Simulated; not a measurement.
# BH₂+ (singlet): one geometry, many settings at distance B1–H2 = 2.208 Å

What do other methods and options give for BH₂+ (singlet) at this geometry, and how long do they take?

Method: the settings change from run to run; program: unnamed code, Gaussian basis.

18 further runs of the same task are left out: 11 that didn't finish, 7 set aside as unsound or not needed.

**1. What is computed**

The geometry derives from a PBE0/def2-TZVP stationary point (not a proven minimum). One bond is set to the value named and the two fragments are kept rigid.

3 atoms, charge 1, spin multiplicity 1.

Atoms are counted from 1 here; the program's logs count them from 0.

Bond lengths: B1–H3 1.179 Å.

**2. BCCD on RHF/pcseg-2**

Contents of in.yaml:

```yaml
crystal:
  periodic: [false, false, false]
  atoms:
    - {symbol: B, position_ang: [0.000000, 0.000000, 0.342940]}
    - {symbol: H, position_ang: [0.000000, 0.000000, -1.865060]}
    - {symbol: H, position_ang: [0.000000, 0.000000, 1.522121]}
basis:
  gaussian: {orbitals: pcseg-2}
total_charge: 1
magnetization: {spin_polarized: false}
correlation: {method: bccd, electrons: outside_noble_gas}
output: {forces: true}
```

The run is started by

```
> dft run in.yaml --threads 1 --pin off --events-out ev --progress --plain --max-ram 2393MiB
```

Standard output, cut to the lines that bear on the results:

```text
Functional definition: HF
  name "HF"
  cite "Fock, Z. Phys. 61, 126 (1930) doi:10.1007/BF01340294"
  parent pbe
[...]
328 factors; integrals over basis functions are off by at most 1.7e-3 eV
[...]
mean field -688.97258522 eV, -25.3192755045 hartree, gradient 2.9e-6 eV, S^2 0.000000; 0 other end points of the search recorded, 0 dependent functions left out; unrestricted orbitals would lower it
1 core orbitals not correlated: weight in the atoms' cores, before any rotation towards them, 1.000 or more for the frozen orbitals, at most 0.000 for the correlated occupied ones
reference -688.97258522 eV, -25.3192755045 hartree; 2, 2 occupied and 55, 55 virtual orbitals, 328 factors
second order -2.13679555 eV of doubles, -0.00000000 eV of singles
cycle   1  -2.56524531 eV  change   -4.3e-1 eV  update   7.7e-2
[...]
cycle  11  -2.91988404 eV  change   -2.2e-9 eV  update   1.1e-6
[...]
Total energy: -691.89246926 eV, -25.4265792638 hartree
Atom 0 at     0.000000     0.000000     0.342940 Å, force    -0.000000    -0.000000    -3.175147 eV/Å
Atom 1 at     0.000000     0.000000    -1.865060 Å, force    -0.000000    -0.000000     2.979038 eV/Å
Atom 2 at     0.000000     0.000000     1.522121 Å, force     0.000000     0.000000     0.196109 eV/Å
Dipole moment:     0.000000     0.000000    -0.112390 e Å
```

It took 1.1 s on 1 thread of Arm Neoverse V2, shared host.

From the report: correlation -2.9199 eV; largest double amplitude 0.26.

**3. MP2 on RHF/x2c-TZVPPall**

in.yaml: that of step 2 with these lines changed.

```diff
@@ -7,6 +7,6 @@
 basis:
-  gaussian: {orbitals: pcseg-2}
+  gaussian: {orbitals: x2c-TZVPPall, point_charges: [{charge: -1.00, position_ang: [4.666, 0.986, -0.039]}]}
 total_charge: 1
 magnetization: {spin_polarized: false}
-correlation: {method: bccd, electrons: outside_noble_gas}
+correlation: {method: mp2, electrons: outside_noble_gas}
 output: {forces: true}
```

Launched as before.

Standard output, cut to the lines that bear on the results:

```text
Functional definition: HF
  name "HF"
  cite "Fock, Z. Phys. 61, 126 (1930) doi:10.1007/BF01340294"
  parent pbe
[...]
335 factors; integrals over basis functions are off by at most 1.3e-3 eV
[...]
mean field -692.16062492 eV, -25.4364338023 hartree, gradient 2.8e-6 eV, S^2 0.000000; 1 other end points of the search recorded, 0 dependent functions left out; unrestricted orbitals would lower it
[...]
1 core orbitals not correlated: weight in the atoms' cores, before any rotation towards them, 1.000 or more for the frozen orbitals, at most 0.000 for the correlated occupied ones
reference -692.16062492 eV, -25.4364338023 hartree; 2, 2 occupied and 56, 56 virtual orbitals, 335 factors
second order -2.18086647 eV of doubles, -0.00000000 eV of singles
[...]
Total energy: -694.34149138 eV, -25.5165791667 hartree
Relativity: scalar
Atom 0 at     0.000000     0.000000     0.342940 Å, force     0.490670     0.103686    -3.713981 eV/Å
Atom 1 at     0.000000     0.000000    -1.865060 Å, force     0.075347     0.015922     3.576762 eV/Å
Atom 2 at     0.000000     0.000000     1.522121 Å, force     0.026995     0.005705     0.117511 eV/Å
Dipole moment:     0.075967     0.016053    -0.219881 e Å
```

It took 0.27 s on 1 thread of Arm Neoverse V2, shared host.

**4. FCI/6-31G***

Contents of in.yaml:

```yaml
crystal:
  periodic: [false, false, false]
  atoms:
    - {symbol: B, position_ang: [0.000000, 0.000000, 0.342940]}
    - {symbol: H, position_ang: [0.000000, 0.000000, -1.865060]}
    - {symbol: H, position_ang: [0.000000, 0.000000, 1.522121]}
basis:
  gaussian: {orbitals: "6-31G*"}
total_charge: 1
correlation: {method: fci, electrons: outside_noble_gas}
output: {forces: true}
```

Launched as before.

Standard output, cut to the lines that bear on the results:

```text
Functional definition: HF
  name "HF"
  cite "Fock, Z. Phys. 61, 126 (1930) doi:10.1007/BF01340294"
  parent pbe
[...]
325 factors; integrals over basis functions are off by at most 1.4e-7 eV
[...]
mean field -688.77008335 eV, -25.3118336978 hartree, gradient 6.4e-6 eV, S^2 0.000000; 1 other end points of the search recorded, 0 dependent functions left out; unrestricted orbitals would lower it
1 core orbitals not correlated: weight in the atoms' cores, before any rotation towards them, 1.000 or more for the frozen orbitals, at most 0.000 for the correlated occupied ones
reference -688.77008335 eV, -25.3118336978 hartree; 2, 2 occupied and 16, 16 virtual orbitals, 325 factors
state -691.36925419 eV, -25.4073514646 hartree
[...]
Total energy: -691.36925419 eV, -25.4073514646 hartree
Atom 0 at     0.000000     0.000000     0.342940 Å, force     0.000000     0.000000    -3.129885 eV/Å
Atom 1 at     0.000000     0.000000    -1.865060 Å, force    -0.000000    -0.000000     2.652389 eV/Å
Atom 2 at     0.000000     0.000000     1.522121 Å, force     0.000000    -0.000000     0.477496 eV/Å
Dipole moment:    -0.000000     0.000000    -0.047449 e Å
```

Run time: 0.57 s. Hardware: 1 thread of Arm Neoverse V2, shared host.

From the report: 6,713 determinants, symmetry A1.

**5. CCSD(T) on UHF/def2-TZVP**

in.yaml: that of step 4 with these lines changed.

```diff
@@ -7,5 +7,7 @@
 basis:
-  gaussian: {orbitals: "6-31G*"}
+  gaussian: {orbitals: def2-TZVP}
 total_charge: 1
-correlation: {method: fci, electrons: outside_noble_gas}
-output: {forces: true}
+magnetization: {spin_polarized: true, initial_magnetization: 0}
+hamiltonian: {pseudopotentials: {relativity: none}}
+correlation: {method: ccsd_t, electrons: all, diis_vectors: 2}
+accuracy: high
```

Same command.

Standard output, cut to the lines that bear on the results:

```text
Functional definition: HF
  name "HF"
  cite "Fock, Z. Phys. 61, 126 (1930) doi:10.1007/BF01340294"
  parent pbe
[...]
630 factors; integrals over basis functions are off by at most 3.3e-9 eV
[...]
mean field -689.62039956 eV, -25.3430822422 hartree, gradient 5.9e-8 eV, S^2 0.644875; 5 other end points of the search recorded, 0 dependent functions left out
determinant -689.62039956 eV, -25.3430822422 hartree, with singles and doubles -692.30700564 eV, -25.4418131947 hartree
determinant -686.31845976 eV, -25.2217381927 hartree, with singles and doubles -688.36602709 eV, -25.2969849043 hartree
determinant -689.01359444 eV, -25.3207825655 hartree, with singles and doubles -692.43152059 eV, -25.4463890349 hartree
reference -689.62039956 eV, -25.3430822422 hartree; 3, 3 occupied and 40, 40 virtual orbitals, 630 factors
second order -1.66003162 eV of doubles, -0.00000000 eV of singles
cycle   1  -2.65377505 eV  change   -1.9e-1 eV  update   2.7e-2
[...]
cycle  39  -2.70381525 eV  change  -2.9e-10 eV  update  4.6e-11
perturbative correction -0.07535493 eV, -0.0027692424 hartree
Total energy: -692.39956973 eV, -25.4452148622 hartree
```

Wall time 1.4 s (1 thread of Arm Neoverse V2, shared host).

From the report: ⟨S²⟩ of the determinant 0.645 (pure singlet: 0.00); correlation -2.7792 eV; T1 0.122; largest double amplitude 0.32. The determinant is far from a pure spin state, so its energy mixes those of several spin states (harmless only where they are near-degenerate, as at dissociation).

**6. BCCD on RHF/def2-SVPD**

Contents of in.yaml:

```yaml
crystal:
  periodic: [false, false, false]
  atoms:
    - {symbol: B, position_ang: [0.000000, 0.000000, 0.342940]}
    - {symbol: H, position_ang: [0.000000, 0.000000, -1.865060]}
    - {symbol: H, position_ang: [0.000000, 0.000000, 1.522121]}
basis:
  gaussian: {orbitals: def2-SVPD}
total_charge: 1
magnetization: {spin_polarized: false}
hamiltonian: {pseudopotentials: {relativity: none}}
correlation: {method: bccd, electrons: outside_noble_gas}
output: {forces: true}
```

The command is unchanged.

Standard output, cut to the lines that bear on the results:

```text
Functional definition: HF
  name "HF"
  cite "Fock, Z. Phys. 61, 126 (1930) doi:10.1007/BF01340294"
  parent pbe
[...]
359 factors; integrals over basis functions are off by at most 8.8e-4 eV
[...]
mean field -688.21405634 eV, -25.2914000823 hartree, gradient 1.4e-6 eV, S^2 0.000000; 0 other end points of the search recorded, 0 dependent functions left out; unrestricted orbitals would lower it
1 core orbitals not correlated: weight in the atoms' cores, before any rotation towards them, 1.000 or more for the frozen orbitals, at most 0.000 for the correlated occupied ones
reference -688.21405634 eV, -25.2914000823 hartree; 2, 2 occupied and 33, 33 virtual orbitals, 359 factors
second order -1.90204459 eV of doubles, -0.00000000 eV of singles
cycle   1  -2.37251437 eV  change   -4.7e-1 eV  update   8.0e-2
[...]
cycle  11  -2.73587600 eV  change    8.6e-8 eV  update   1.0e-6
[...]
Total energy: -690.94993234 eV, -25.3919416709 hartree
Atom 0 at     0.000000     0.000000     0.342940 Å, force    -0.000000     0.000000    -3.531375 eV/Å
Atom 1 at     0.000000     0.000000    -1.865060 Å, force    -0.000000     0.000000     2.910340 eV/Å
Atom 2 at     0.000000     0.000000     1.522121 Å, force    -0.000000     0.000000     0.621034 eV/Å
Dipole moment:     0.000000    -0.000000    -0.102096 e Å
```

It took 0.48 s on 1 thread of Arm Neoverse V2, shared host.

From the report: correlation -2.7359 eV; largest double amplitude 0.27.

**7. CISD/x2c-TZVPPall**

Contents of in.yaml:

```yaml
crystal:
  periodic: [false, false, false]
  atoms:
    - {symbol: B, position_ang: [0.000000, 0.000000, 0.342940]}
    - {symbol: H, position_ang: [0.000000, 0.000000, -1.865060]}
    - {symbol: H, position_ang: [0.000000, 0.000000, 1.522121]}
basis:
  gaussian: {orbitals: x2c-TZVPPall}
total_charge: 1
hamiltonian: {pseudopotentials: {relativity: scalar}}
correlation: {active_space: {ras: {orbitals: [2, 0, 56], electrons: 4, max_holes: 2, max_particles: 2}, fixed_orbitals: true}}
```

The command is unchanged.

Standard output:

```text
Functional definition: HF
  name "HF"
  cite "Fock, Z. Phys. 61, 126 (1930) doi:10.1007/BF01340294"
  parent pbe
  exchange = exact_x
  correlation = 0
335 factors; integrals over basis functions are off by at most 1.3e-3 eV
mean field evaluation 1: about -688.7238 eV, gradient 8.1e0 eV
mean field evaluation 2: about -688.7216 eV, gradient 8.1e0 eV
mean field evaluation 4: about -689.2073 eV, gradient 4.9e-1 eV
mean field evaluation 8: about -689.2089 eV, gradient 1.1e-4 eV
mean field -689.20889183 eV, -25.3279596121 hartree, gradient 2.8e-6 eV, S^2 0.000000; 0 other end points of the search recorded, 0 dependent functions left out
reference -689.20889183 eV, -25.3279596121 hartree; 3, 3 occupied and 56, 56 virtual orbitals, 335 factors
state -692.05441770 eV, -25.4325307590 hartree
Total energy: -692.05441770 eV, -25.4325307590 hartree
Relativity: scalar
```

Wall time 0.96 s (1 thread of Arm Neoverse V2, shared host).

From the report: 4,985 determinants.

**8. CCSDTQ/STO-3G**

Contents of in.yaml:

```yaml
crystal:
  periodic: [false, false, false]
  atoms:
    - {symbol: B, position_ang: [0.000000, 0.000000, 0.342940]}
    - {symbol: H, position_ang: [0.000000, 0.000000, -1.865060]}
    - {symbol: H, position_ang: [0.000000, 0.000000, 1.522121]}
basis:
  gaussian: {orbitals: STO-3G}
total_charge: 1
magnetization: {spin_polarized: false}
hamiltonian: {xc: {name: PBE0}, pseudopotentials: {relativity: scalar}}
correlation: {method: ccsdtq, electrons: valence}
scf: {omitted_lower_state_checks: [cluster_reference]}
output: {forces: true}
```

Same command.

Standard output, cut to the lines that bear on the results:

```text
Functional definition: PBE0
  name "PBE0"
  cite "Adamo & Barone, J. Chem. Phys. 110, 6158 (1999) doi:10.1063/1.478522"
  cite "Perdew, Burke & Ernzerhof, Phys. Rev. Lett. 77, 3865 (1996) doi:10.1103/PhysRevLett.77.3865"
  parent pbe
[...]
92 factors; integrals over basis functions are off by at most 2.7e-8 eV
[...]
mean field -683.57055039 eV, -25.1207543862 hartree, gradient 4.6e-6 eV, S^2 0.000000; 0 other end points of the search recorded, 0 dependent functions left out; unrestricted orbitals would lower it
1 core orbitals not correlated: weight in the atoms' cores, before any rotation towards them, 1.000 or more for the frozen orbitals, at most 0.000 for the correlated occupied ones
reference -679.53915823 eV, -24.9726034568 hartree; 2, 2 occupied and 4, 4 virtual orbitals, 92 factors
second order -1.60425586 eV of doubles, -0.03722830 eV of singles
cycle   1  -2.03337933 eV  change   -5.8e-1 eV  update   1.0e-1
[...]
cycle  13  -2.73070855 eV  change   -1.8e-7 eV  update   1.2e-7
WARN: these amplitudes may be one of several solutions (largest doubles amplitude 0.38, level shift 2.00 eV)
[...]
Total energy: -682.26986678 eV, -25.0729551451 hartree
Relativity: scalar
Atom 0 at     0.000000     0.000000     0.342940 Å, force     0.000000     0.000000    -4.828591 eV/Å
Atom 1 at     0.000000     0.000000    -1.865060 Å, force     0.000000     0.000000     3.237299 eV/Å
Atom 2 at     0.000000     0.000000     1.522121 Å, force     0.000000    -0.000000     1.591292 eV/Å
Dipole moment:     0.000000    -0.000000    -0.043870 e Å
Checks for a lower state left out: cluster_reference
```

It took 0.42 s on 1 thread of Arm Neoverse V2, shared host.

From the report: correlation -2.7307 eV; T1 0.041; largest double amplitude 0.38. The orbitals are Kohn-Sham ones, so correlation energy and T1 don't compare with those on Hartree-Fock orbitals. The report flags that the cluster equations may have other roots.

**9. CCSDT on RHF/def2-SVPD**

Contents of in.yaml:

```yaml
crystal:
  periodic: [false, false, false]
  atoms:
    - {symbol: B, position_ang: [0.000000, 0.000000, 0.342940]}
    - {symbol: H, position_ang: [0.000000, 0.000000, -1.865060]}
    - {symbol: H, position_ang: [0.000000, 0.000000, 1.522121]}
basis:
  gaussian: {orbitals: def2-SVPD, fitting: {mean_field: def2-universal-jkfit}, point_charges: [{charge: 0.50, position_ang: [2.721, 0.625, -0.429]}]}
total_charge: 1
magnetization: {spin_polarized: false}
correlation: {method: ccsdt, electrons: valence, diis_vectors: 2}
output: {forces: true}
```

The command is unchanged.

Standard output, cut to the lines that bear on the results:

```text
Functional definition: HF
  name "HF"
  cite "Fock, Z. Phys. 61, 126 (1930) doi:10.1007/BF01340294"
  parent pbe
[...]
111 factors; integrals over basis functions are off by at most 5.6e-1 eV
[...]
mean field -685.94129573 eV, -25.2078776705 hartree, gradient 1.7e-6 eV, S^2 0.000000; 0 other end points of the search recorded, 0 dependent functions left out; unrestricted orbitals would lower it
1 core orbitals not correlated: weight in the atoms' cores, before any rotation towards them, 1.000 or more for the frozen orbitals, at most 0.000 for the correlated occupied ones
reference -685.94129573 eV, -25.2078776705 hartree; 2, 2 occupied and 33, 33 virtual orbitals, 111 factors
second order -1.87689360 eV of doubles, -0.00000000 eV of singles
cycle   1  -2.32637815 eV  change   -4.5e-1 eV  update   8.0e-2
[...]
cycle  22  -2.76017363 eV  change   -3.3e-7 eV  update   1.4e-7
[...]
Total energy: -688.70146937 eV, -25.3093121806 hartree
Atom 0 at     0.000000     0.000000     0.342940 Å, force    -0.543473    -0.124833    -3.342440 eV/Å
Atom 1 at     0.000000     0.000000    -1.865060 Å, force    -0.018309    -0.004206     2.767029 eV/Å
Atom 2 at     0.000000     0.000000     1.522121 Å, force    -0.070398    -0.016170     0.770410 eV/Å
Dipole moment:    -0.115004    -0.026416    -0.106878 e Å
```

Wall time 1.6 s (1 thread of Arm Neoverse V2, shared host).

From the report: correlation -2.7602 eV; T1 0.035; largest double amplitude 0.26.

**10. CASSCF(2,10)/6-31G***

Contents of in.yaml:

```yaml
crystal:
  periodic: [false, false, false]
  atoms:
    - {symbol: B, position_ang: [0.000000, 0.000000, 0.342940]}
    - {symbol: H, position_ang: [0.000000, 0.000000, -1.865060]}
    - {symbol: H, position_ang: [0.000000, 0.000000, 1.522121]}
basis:
  gaussian: {orbitals: "6-31G*"}
total_charge: 1
correlation: {active_space: {window: {electrons: 2, orbitals: 10}, states: [{multiplicity: 1, weights: [0.5, 0.5, 1]}], root: 1}}
```

Launched as before.

Standard output, cut to the lines that bear on the results:

```text
Functional definition: HF
  name "HF"
  cite "Fock, Z. Phys. 61, 126 (1930) doi:10.1007/BF01340294"
  parent pbe
[...]
325 factors; integrals over basis functions are off by at most 1.4e-7 eV
[...]
mean field -688.77008335 eV, -25.3118336978 hartree, gradient 6.4e-6 eV, S^2 0.000000; 1 other end points of the search recorded, 0 dependent functions left out
reference -688.77008335 eV, -25.3118336978 hartree; 3, 3 occupied and 16, 16 virtual orbitals, 325 factors
state -690.13366515 eV, -25.3619444047 hartree
state -685.50969052 eV, -25.1920164715 hartree
state -685.50708981 eV, -25.1919208973 hartree
an earlier search ended where averaged states of different weights were degenerate, so these states were given the mean of their weights and the orbitals were optimised with it; in the result, neighbours among these states lie up to 2.6e-3 eV apart
Total energy: -685.50969052 eV, -25.1920164715 hartree
```

Run time: 3 s. Hardware: 1 thread of Arm Neoverse V2, shared host.

From the report: 100 determinants; active occupations (of the averaged states) 1.14, 0.37, 0.37, 0.10, 0.00, 0.00, 0.00, 0.00, 0.00, 0.00.

**11. All runs side by side**

 † marks a result that the program doubts.

```csv
level,correlated,functions,energy (eV),time
BCCD on RHF/pcseg-2,outside noble gas,58,-691.8925,1.1 s
MP2 on RHF/x2c-TZVPPall (beside a point charge),outside noble gas,59,-694.3415,0.27 s
FCI/6-31G*,outside noble gas,19,-691.3693,0.57 s
CCSD(T) on UHF/def2-TZVP,all,43,-692.3996,1.4 s
BCCD on RHF/def2-SVPD,outside noble gas,36,-690.9499,0.48 s
CISD/x2c-TZVPPall (relativity set),outside noble gas,59,-692.0544,0.96 s
"CCSDTQ/STO-3G (on PBE0 orbitals, relativity set) †",valence,7,-682.2699,0.42 s
CCSDT on RHF/def2-SVPD (beside a point charge),valence,36,-688.7015,1.6 s
"CASSCF(2,10)/6-31G* (excited root 1 of an average)",,19,-685.5097,3 s
```

**12. What came out**

```
quantity                                                    value
    runs                                                        9
quickest  MP2 on RHF/x2c-TZVPPall (beside a point charge), 0.27 s
 slowest  CASSCF(2,10)/6-31G* (excited root 1 of an average), 3 s
```

**Reading.** Total energies in different bases, with other cores or another treatment of relativity can't be set against each other. CASSCF(2,10)/6-31G* (excited root 1 of an average) took 11 times as long as MP2 on RHF/x2c-TZVPPall (beside a point charge); the jobs differ in more than the method.
